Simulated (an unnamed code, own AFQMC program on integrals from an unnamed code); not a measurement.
# CHN+ (quartet): AFQMC on the coupled-cluster ladder, cc-pVDZ, part 2 of 3

unnamed code, Gaussian basis, and an in-house AFQMC program on its integrals; all values are calculated; cc-pVDZ, frozen cores. The steps go on from the part before.

### Step 13. Phaseless AFQMC, CISD trial on ROHF (settings varied)

It reads the integrals that the CCSD(T) run on this determinant wrote.

Run with:

```bash
$ afqmc ham --method phaseless --trial cisd --walkers 40 --populations 1 --least-time 40 --time-step 0.005 --steps-per-block 10 --equilibration-blocks 120 --max-blocks 400 --target-error 0.00072 --factor-cut 0.001 --start determinant --seed 942 --taylor-order 4
```

What it wrote:

```text
orbitals 31  electrons 6 3  factors 164 of 315
reference energy -92.31615334 Eh
CCSD correlation -0.21263988 Eh in 25 cycles, weight of the determinant in the CISD state 0.8597
energy of the start -92.528788 Eh
 block  time / (1/Eh)  mean weight  energy / Eh
     1     0.050  1.0006  -92.527847
     2     0.100  0.9971  -92.527569
     3     0.150  0.9991  -92.527841
     4     0.200  1.0009  -92.527374
     5     0.250  0.9991  -92.527942
     6     0.300  1.0016  -92.528090
     7     0.350  1.0001  -92.528452
     8     0.400  1.0011  -92.529907
     9     0.450  0.9980  -92.530147
    10     0.500  1.0015  -92.529943
    14     0.700  0.9983  -92.532646
    27     1.350  1.0018  -92.535798
    40     2.000  1.0009  -92.531986
    53     2.650  0.9968  -92.539927
    66     3.300  1.0024  -92.540394
    79     3.950  1.0019  -92.538625
    92     4.600  0.9989  -92.534572
   105     5.250  0.9997  -92.540084
   118     5.900  0.9990  -92.541534
   131     6.550  1.0037  -92.535951
   144     7.200  0.9984  -92.538768
   157     7.850  0.9993  -92.538734
   170     8.500  0.9980  -92.537542
   183     9.150  1.0021  -92.535553
   196     9.800  1.0003  -92.542223
   209    10.450  0.9976  -92.548160
   222    11.100  0.9982  -92.538204
   235    11.750  0.9992  -92.539607
   248    12.400  0.9997  -92.541274
   261    13.050  0.9989  -92.539004
   274    13.700  0.9974  -92.538190
   287    14.350  1.0012  -92.535069
   300    15.000  0.9992  -92.534762
   313    15.650  1.0009  -92.534920
   326    16.300  0.9991  -92.533371
   339    16.950  0.9999  -92.540362
   352    17.600  0.9998  -92.537181
   365    18.250  1.0013  -92.532515
   378    18.900  0.9995  -92.533387
   391    19.550  1.0008  -92.536258
   404    20.200  0.9984  -92.547218
   417    20.850  0.9994  -92.536635
   430    21.500  1.0000  -92.530921
   443    22.150  0.9964  -92.535437
   456    22.800  1.0029  -92.540796
   469    23.450  0.9980  -92.536464
   482    24.100  0.9973  -92.552609
   495    24.750  1.0010  -92.534911
   508    25.400  1.0000  -92.536815
blocks merged  error / Eh  count
     1  0.000262  400
     2  0.000349  200
     4  0.000459  100
     8  0.000608  50
    16  0.000771  25
    32  0.000845  12
energy -92.537972 +/- 0.000771 Eh
```

Hardware: 1 × NVIDIA H100 80GB HBM3 with 2 threads of AMD EPYC 7R13 (Zen 3), shared host.

Energy -2518.0865 ± 0.0210 eV. The run doesn't count as converged. Caveats: constraint bias not in the error; error not settled.

### Step 14. CCSD(T) on UHF

Contents of in.yaml:

```yaml
crystal:
  periodic: [false, false, false]
  atoms:
    - {symbol: N, position_ang: [0.000000, -0.123686, 0.526574]}
    - {symbol: C, position_ang: [0.000000, 0.081265, -0.705120]}
    - {symbol: H, position_ang: [0.000000, 0.750434, 1.084807]}
basis:
  gaussian: {orbitals: cc-pVDZ}
total_charge: 1
magnetization: {spin_polarized: true, initial_magnetization: 3}
correlation: {method: ccsd_t, electrons: outside_noble_gas, hamiltonian_folder: ham}
```

Run with:

```bash
$ dft run in.yaml --threads 1 --pin off --events-out ev --progress --plain --max-ram 24576MiB --backend cuda --devices 0, --max-vram 18GiB
```

What it wrote (excerpt; [...] marks lines left out):

```text
Functional definition: HF
  name "HF"
  cite "Fock, Z. Phys. 61, 126 (1930) doi:10.1007/BF01340294"
  parent pbe
[...]
315 factors; integrals over basis functions are off by at most 1.1e-3 eV
[...]
mean field -2512.27470625 eV, -92.3243925738 hartree, gradient 1.5e-6 eV, S^2 3.807498; 19 other end points of the search recorded, 0 dependent functions left out
[...]
2 core orbitals not correlated: weight in the atoms' cores, before any rotation towards them, 1.000 or more for the frozen orbitals, at most 0.000 for the correlated occupied ones
reference -2512.27470625 eV, -92.3243925738 hartree; 6, 3 occupied and 25, 28 virtual orbitals, 315 factors
second order -4.79701920 eV of doubles, -0.00000000 eV of singles
cycle   1  -5.56629281 eV  change    5.1e-7 eV  update   2.2e-6
perturbative correction -0.19355743 eV, -0.0071131043 hartree
Total energy: -2518.03455649 eV, -92.5360631660 hartree
```

It took 19 s on 1 × NVIDIA H100 80GB HBM3 with 1 thread of AMD EPYC 7R13 (Zen 3), shared host; peak host memory 1.6 GiB.

From the report: ⟨S²⟩ of the determinant 3.807 (pure quartet: 3.75); correlation -5.7599 eV; T1 0.057; largest double amplitude 0.10.

This run also writes the integrals to the folder ham.

### Step 15. CCSDT(Q) on UHF

in.yaml: that of step 14 with these lines changed.

```diff
@@ -10,2 +10,2 @@
 magnetization: {spin_polarized: true, initial_magnetization: 3}
-correlation: {method: ccsd_t, electrons: outside_noble_gas, hamiltonian_folder: ham}
+correlation: {method: ccsdt_q, electrons: outside_noble_gas}
```

The command is unchanged.

What it wrote (excerpt; [...] marks lines left out):

```text
Functional definition: HF
  name "HF"
  cite "Fock, Z. Phys. 61, 126 (1930) doi:10.1007/BF01340294"
  parent pbe
[...]
604 factors; integrals over basis functions are off by at most 1.5e-7 eV
[...]
mean field -2512.27474371 eV, -92.3243939504 hartree, gradient 1.4e-6 eV, S^2 3.807498; 19 other end points of the search recorded, 0 dependent functions left out
determinant -2512.27474371 eV, -92.3243939504 hartree, with singles and doubles -2517.81748869 eV, -92.5280860713 hartree
[...]
second order -4.79701828 eV of doubles, -0.00000000 eV of singles
cycle   1  -5.22973642 eV  change   -4.3e-1 eV  update   6.8e-2
[...]
cycle  48  -5.63120573 eV  change   -2.3e-7 eV  update   3.9e-7
perturbative correction -0.02309421 eV, -0.0008486967 hartree
WARN: the results are in doubt because among natural orbitals full CI differs from the method by -0.429 eV
Total energy: -2517.92904366 eV, -92.5321856408 hartree
In doubt: among natural orbitals full CI differs from the method by -0.429 eV
```

Run time: 28 s. Hardware: 1 × NVIDIA H100 80GB HBM3 with 1 thread of AMD EPYC 7R13 (Zen 3), shared host; peak host memory 1.6 GiB.

From the report: ⟨S²⟩ of the determinant 3.807 (pure quartet: 3.75); correlation -5.6543 eV; T1 0.163; largest double amplitude 0.24. The program marks this result as in doubt; its last lines say why.

### Step 16. CCSDTQ on UHF

in.yaml: that of step 15 with these lines changed.

```diff
@@ -10,2 +10,2 @@
 magnetization: {spin_polarized: true, initial_magnetization: 3}
-correlation: {method: ccsdt_q, electrons: outside_noble_gas}
+correlation: {method: ccsdtq, electrons: outside_noble_gas}
```

Launched as before.

What it wrote (excerpt; [...] marks lines left out):

```text
Functional definition: HF
  name "HF"
  cite "Fock, Z. Phys. 61, 126 (1930) doi:10.1007/BF01340294"
  parent pbe
[...]
604 factors; integrals over basis functions are off by at most 1.5e-7 eV
[...]
mean field -2512.27474371 eV, -92.3243939504 hartree, gradient 1.4e-6 eV, S^2 3.807498; 19 other end points of the search recorded, 0 dependent functions left out
determinant -2512.27474371 eV, -92.3243939504 hartree, with singles and doubles -2517.81748869 eV, -92.5280860713 hartree
[...]
reference -2512.27474371 eV, -92.3243939504 hartree; 6, 3 occupied and 25, 28 virtual orbitals, 604 factors
second order -4.79701828 eV of doubles, -0.00000000 eV of singles
cycle   1  -5.22973642 eV  change   -4.3e-1 eV  update   6.8e-2
[...]
cycle  28  -5.64980671 eV  change    3.6e-7 eV  update   9.1e-8
WARN: the results are in doubt because among natural orbitals full CI differs from the method by -0.441 eV
Total energy: -2517.92455043 eV, -92.5320205176 hartree
In doubt: among natural orbitals full CI differs from the method by -0.441 eV
```

It took 2.2 min on 1 × NVIDIA H100 80GB HBM3 with 1 thread of AMD EPYC 7R13 (Zen 3), shared host; peak host memory 1.6 GiB.

From the report: ⟨S²⟩ of the determinant 3.807 (pure quartet: 3.75); correlation -5.6498 eV; T1 0.151; largest double amplitude 0.23. The program marks this result as in doubt; its last lines say why.

### Step 17. CCSD(T) on UHF

in.yaml: that of step 16 with these lines changed.

```diff
@@ -7,5 +7,5 @@
 basis:
-  gaussian: {orbitals: cc-pVDZ}
+  gaussian: {orbitals: def2-TZVPP}
 total_charge: 1
 magnetization: {spin_polarized: true, initial_magnetization: 3}
-correlation: {method: ccsdtq, electrons: outside_noble_gas}
+correlation: {method: ccsd_t, electrons: outside_noble_gas}
```

The command is unchanged.

What it wrote (excerpt; [...] marks lines left out):

```text
Functional definition: HF
  name "HF"
  cite "Fock, Z. Phys. 61, 126 (1930) doi:10.1007/BF01340294"
  parent pbe
[...]
469 factors; integrals over basis functions are off by at most 1.2e-3 eV
[...]
mean field -2513.01218768 eV, -92.3514945164 hartree, gradient 2.7e-6 eV, S^2 3.810511; 18 other end points of the search recorded, 0 dependent functions left out
[...]
reference -2513.01218768 eV, -92.3514945164 hartree; 6, 3 occupied and 68, 71 virtual orbitals, 469 factors
second order -6.02650289 eV of doubles, -0.00000000 eV of singles
cycle   1  -6.73691137 eV  change   -1.2e-6 eV  update   5.1e-6
[...]
cycle   5  -6.73690158 eV  change    2.5e-6 eV  update   2.6e-6
perturbative correction -0.27753635 eV, -0.0101992727 hartree
Total energy: -2520.02662561 eV, -92.6092703557 hartree
```

It took 27 s on 1 × NVIDIA H100 80GB HBM3 with 1 thread of AMD EPYC 7R13 (Zen 3), shared host; peak host memory 1.6 GiB.

From the report: ⟨S²⟩ of the determinant 3.811 (pure quartet: 3.75); correlation -7.0144 eV; T1 0.044; largest double amplitude 0.08.

### Step 18. CCSD(T) on UHF

in.yaml: that of step 17 with these lines changed.

```diff
@@ -7,3 +7,3 @@
 basis:
-  gaussian: {orbitals: def2-TZVPP}
+  gaussian: {orbitals: "def2-QZVPP.json"}
 total_charge: 1
```

Same command.

What it wrote (excerpt; [...] marks lines left out):

```text
Functional definition: HF
  name "HF"
  cite "Fock, Z. Phys. 61, 126 (1930) doi:10.1007/BF01340294"
  parent pbe
[...]
885 factors; integrals over basis functions are off by at most 1.0e-3 eV
[...]
mean field -2513.11939266 eV, -92.3554342269 hartree, gradient 3.0e-6 eV, S^2 3.810533; 18 other end points of the search recorded, 0 dependent functions left out
[...]
2 core orbitals not correlated: weight in the atoms' cores, before any rotation towards them, 1.000 or more for the frozen orbitals, at most 0.000 for the correlated occupied ones
reference -2513.11939266 eV, -92.3554342269 hartree; 6, 3 occupied and 136, 139 virtual orbitals, 885 factors
second order -6.50240646 eV of doubles, -0.00000000 eV of singles
cycle   1  -7.13850861 eV  change   -2.6e-6 eV  update   4.0e-6
perturbative correction -0.30437278 eV, -0.0111854932 hartree
Total energy: -2520.56227404 eV, -92.6289550726 hartree
```

Run time: 28 s. Hardware: 1 × NVIDIA H100 80GB HBM3 with 1 thread of AMD EPYC 7R13 (Zen 3), shared host; peak host memory 1.6 GiB.

From the report: ⟨S²⟩ of the determinant 3.811 (pure quartet: 3.75); correlation -7.4429 eV; T1 0.041; largest double amplitude 0.08.

### Step 19. PBE (unrestricted)

in.yaml: that of step 18 with these lines changed.

```diff
@@ -7,5 +7,6 @@
 basis:
-  gaussian: {orbitals: "def2-QZVPP.json"}
+  gaussian: {orbitals: def2-TZVP}
 total_charge: 1
 magnetization: {spin_polarized: true, initial_magnetization: 3}
-correlation: {method: ccsd_t, electrons: outside_noble_gas}
+hamiltonian: {xc: {name: PBE}}
+output: {orbitals: {seedname: orbitals}}
```

Run with:

```bash
$ dft run in.yaml --threads 1 --pin off --events-out ev --progress --plain --max-ram 8192MiB --backend cpu
```

What it wrote (excerpt; [...] marks lines left out):

```text
Functional definition: PBE
  name "PBE"
  cite "Perdew, Burke & Ernzerhof, Phys. Rev. Lett. 77, 3865 (1996) doi:10.1103/PhysRevLett.77.3865"
  parent pbe
[...]
379 factors; their error is unknown
[...]
mean field -2521.97329646 eV, -92.6808091900 hartree, gradient 1.7e-5 eV, S^2 3.758990; 9 other end points of the search recorded, 0 dependent functions left out
reference -2521.97332458 eV, -92.6808102232 hartree; 8, 5 occupied and 60, 63 virtual orbitals, 379 factors
Total energy: -2521.97332458 eV, -92.6808102232 hartree
```

Run time: 3.4 s. Hardware: 1 thread of AMD EPYC 7R13 (Zen 3), shared host; peak memory 1.6 GiB.

From the report: ⟨S²⟩ of the determinant 3.759 (pure quartet: 3.75).

### Step 20. r2SCAN (unrestricted)

in.yaml: that of step 19 with these lines changed.

```diff
@@ -10,3 +10,2 @@
 magnetization: {spin_polarized: true, initial_magnetization: 3}
-hamiltonian: {xc: {name: PBE}}
-output: {orbitals: {seedname: orbitals}}
+hamiltonian: {xc: {name: r2SCAN}}
```

The command is unchanged.

What it wrote (excerpt; [...] marks lines left out):

```text
Functional definition: r2SCAN
  name "r2SCAN"
  cite "Furness, Kaplan, Ning, Perdew & Sun, J. Phys. Chem. Lett. 11, 8208 (2020) doi:10.1021/acs.jpclett.0c02405"
  cite "Furness, Kaplan, Ning, Perdew & Sun, J. Phys. Chem. Lett. 11, 9248 (2020) doi:10.1021/acs.jpclett.0c03077"
  parent r2scan
[...]
379 factors; their error is unknown
[...]
mean field -2523.98986211 eV, -92.7549166108 hartree, gradient 1.2e-5 eV, S^2 3.767013; 8 other end points of the search recorded, 0 dependent functions left out
reference -2523.98987094 eV, -92.7549169351 hartree; 8, 5 occupied and 60, 63 virtual orbitals, 379 factors
Total energy: -2523.98987094 eV, -92.7549169351 hartree
```

It took 6 s on 1 thread of AMD EPYC 7R13 (Zen 3), shared host; peak memory 1.6 GiB.

From the report: ⟨S²⟩ of the determinant 3.767 (pure quartet: 3.75).

### Step 21. PBE0 (unrestricted)

in.yaml: that of step 20 with these lines changed.

```diff
@@ -10,2 +10,3 @@
 magnetization: {spin_polarized: true, initial_magnetization: 3}
-hamiltonian: {xc: {name: r2SCAN}}
+hamiltonian: {xc: {name: PBE0}}
+output: {orbitals: {seedname: orbitals}}
```

Same command.

What it wrote (excerpt; [...] marks lines left out):

```text
Functional definition: PBE0
  name "PBE0"
  cite "Adamo & Barone, J. Chem. Phys. 110, 6158 (1999) doi:10.1063/1.478522"
  cite "Perdew, Burke & Ernzerhof, Phys. Rev. Lett. 77, 3865 (1996) doi:10.1103/PhysRevLett.77.3865"
  parent pbe
[...]
379 factors; their error is unknown
[...]
mean field -2522.18946605 eV, -92.6887532759 hartree, gradient 2.5e-5 eV, S^2 3.763701; 6 other end points of the search recorded, 0 dependent functions left out
reference -2522.18948690 eV, -92.6887540422 hartree; 8, 5 occupied and 60, 63 virtual orbitals, 379 factors
Total energy: -2522.18948690 eV, -92.6887540422 hartree
```

Run time: 2 s. Hardware: 1 thread of AMD EPYC 7R13 (Zen 3), shared host; peak memory 1.6 GiB.

From the report: ⟨S²⟩ of the determinant 3.764 (pure quartet: 3.75).

### Step 22. B3LYP (unrestricted)

in.yaml: that of step 21 with these lines changed.

```diff
@@ -10,3 +10,2 @@
 magnetization: {spin_polarized: true, initial_magnetization: 3}
-hamiltonian: {xc: {name: PBE0}}
-output: {orbitals: {seedname: orbitals}}
+hamiltonian: {xc: {name: B3LYP}}
```

Same command.

What it wrote (excerpt; [...] marks lines left out):

```text
Functional definition: B3LYP
  name "B3LYP"
  cite "Stephens, Devlin, Chabalowski & Frisch, J. Phys. Chem. 98, 11623 (1994) doi:10.1021/j100096a001"
  cite "Becke, Phys. Rev. A 38, 3098 (1988) doi:10.1103/PhysRevA.38.3098"
  cite "Lee, Yang & Parr, Phys. Rev. B 37, 785 (1988) doi:10.1103/PhysRevB.37.785"
  cite "Vosko, Wilk & Nusair, Can. J. Phys. 58, 1200 (1980) doi:10.1139/p80-159"
[...]
379 factors; their error is unknown
[...]
mean field -2525.06559020 eV, -92.7944488889 hartree, gradient 5.2e-6 eV, S^2 3.757275; 6 other end points of the search recorded, 0 dependent functions left out
reference -2525.06575346 eV, -92.7944548886 hartree; 8, 5 occupied and 60, 63 virtual orbitals, 379 factors
Total energy: -2525.06575346 eV, -92.7944548886 hartree
```

Run time: 2.3 s. Hardware: 1 thread of AMD EPYC 7R13 (Zen 3), shared host; peak memory 1.6 GiB.

From the report: ⟨S²⟩ of the determinant 3.757 (pure quartet: 3.75).

### Step 23. wB97M-V (unrestricted)

in.yaml: that of step 22 with these lines changed.

```diff
@@ -10,2 +10,3 @@
 magnetization: {spin_polarized: true, initial_magnetization: 3}
-hamiltonian: {xc: {name: B3LYP}}
+hamiltonian: {xc: {name: wB97M-V}}
+output: {orbitals: {seedname: orbitals}}
```

Launched as before.

What it wrote (excerpt; [...] marks lines left out):

```text
Functional definition: wB97M-V
  name "wB97M-V"
  cite "Mardirossian & Head-Gordon, J. Chem. Phys. 144, 214110 (2016) doi:10.1063/1.4952647"
  cite "Becke, J. Chem. Phys. 107, 8554 (1997) doi:10.1063/1.475007"
  cite "Vydrov & Van Voorhis, J. Chem. Phys. 133, 244103 (2010) doi:10.1063/1.3521275"
  # Of w^i u^j: cxij and so on, Table III.
[...]
  gx(w, u) = 1 - cx + cx01*u + cx10*w
[...]
      + integral(e_c_pw_mod_opposite_spin*gos(b97_w_opposite, b97_u_opposite)) + vv10(b, c)
379 factors; their error is unknown
90 factors; integrals over basis functions are off by at most 1.4e-5 eV
[...]
mean field -2524.11631621 eV, -92.7595637132 hartree, gradient 8.1e-6 eV, S^2 3.757061; 6 other end points of the search recorded, 0 dependent functions left out
reference -2524.11634389 eV, -92.7595647305 hartree; 8, 5 occupied and 60, 63 virtual orbitals, 379 factors
Total energy: -2524.11634389 eV, -92.7595647305 hartree
```

Wall time 8.5 s (1 thread of AMD EPYC 7R13 (Zen 3), shared host); peak memory 1.6 GiB.

From the report: ⟨S²⟩ of the determinant 3.757 (pure quartet: 3.75).

### Step 24. B2PLYP (unrestricted)

in.yaml: that of step 23 with these lines changed.

```diff
@@ -10,3 +10,3 @@
 magnetization: {spin_polarized: true, initial_magnetization: 3}
-hamiltonian: {xc: {name: wB97M-V}}
-output: {orbitals: {seedname: orbitals}}
+hamiltonian: {xc: {name: B2PLYP}}
+correlation: {electrons: outside_noble_gas}
```

Same command.

What it wrote (excerpt; [...] marks lines left out):

```text
Functional definition: B2PLYP
  name "B2PLYP"
  cite "Grimme, J. Chem. Phys. 124, 034108 (2006) doi:10.1063/1.2148954"
  cite "Becke, Phys. Rev. A 38, 3098 (1988) doi:10.1103/PhysRevA.38.3098"
  cite "Lee, Yang & Parr, Phys. Rev. B 37, 785 (1988) doi:10.1103/PhysRevB.37.785"
[...]
446 factors; integrals over basis functions are off by at most 9.8e-4 eV
[...]
mean field -2521.00140556 eV, -92.6450928584 hartree, gradient 3.0e-6 eV, S^2 3.765824; 6 other end points of the search recorded, 0 dependent functions left out
2 core orbitals not correlated: weight in the atoms' cores, before any rotation towards them, 1.000 or more for the frozen orbitals, at most 0.000 for the correlated occupied ones
reference -2521.00150825 eV, -92.6450966318 hartree; 6, 3 occupied and 60, 63 virtual orbitals, 446 factors
second order -7.49978361 eV of doubles, -0.00000000 eV of singles
Total energy: -2523.02644982 eV, -92.7195118621 hartree
```

Run time: 3 s. Hardware: 1 thread of AMD EPYC 7R13 (Zen 3), shared host; peak memory 1.6 GiB.

From the report: ⟨S²⟩ of the determinant 3.766 (pure quartet: 3.75).

(Part 2 of 3 ends here.)
